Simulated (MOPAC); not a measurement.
# PM6-ORG run of C5H8 (SMILES C=CCC=C), part 2 of 2

MOPAC 23.2.5. The steps go on from the part before.

### 4 Results

The summary covers parts 1 to 2.

Level: PM6-ORG.

| quantity | value |
| --- | --- |
| run 1, PM6-ORG: total energy at the end | -26.31086 Eh |
| run 1, PM6-ORG: dipole moment | 0.17 D |
| run 1, PM6-ORG: HOMO energy | -10.11 eV |
| run 1, PM6-ORG: LUMO energy | 1.52 eV |
| run 1, PM6-ORG: HOMO–LUMO gap | 11.63 eV |
| run 1, PM6-ORG: dispersion energy | -78.66 kJ/mol |
| run 1, PM6-ORG: heat of formation | 23.3 kcal/mol |
| doublet cation: total energy at the end | -25.97189 Eh |
| doublet cation: HOMO energy (over α and β) | -15.90 eV |
| doublet cation: LUMO energy (over α and β) | -8.09 eV |
| doublet cation: dispersion energy | -78.49 kJ/mol |
| doublet cation: heat of formation | 235.5 kcal/mol |
| doublet cation: ⟨S²⟩ | 0.876 |
| adiabatic ionisation energy (to the doublet cation, no zero-point term) | 9.201 eV |

The adiabatic ionisation energy (to the doublet cation, no zero-point term) is 9.20 eV (212 kcal/mol). The optimisation (run 1, PM6-ORG) took 76 steps and changed the energy by -0.111 eV. The measured heat of formation at 298 K is 25.3 kcal/mol (CRC Handbook of Chemistry and Physics); the method is off by -1.9 kcal/mol. ⟨S²⟩ (doublet cation) is 0.88 where a pure doublet has 0.75: the reference is spin-contaminated. The optimisation (doublet cation) took 59 steps and changed the energy by -0.611 eV.

Timing: of two timed runs behind this (inputs of 13 atoms), the shorter took 0.31 s of wall time and the longer 0.33 s, on one thread of Arm Neoverse N1. Launch command of the longer: `mopac job.mop`. The hosts were shared, so the times are rough.
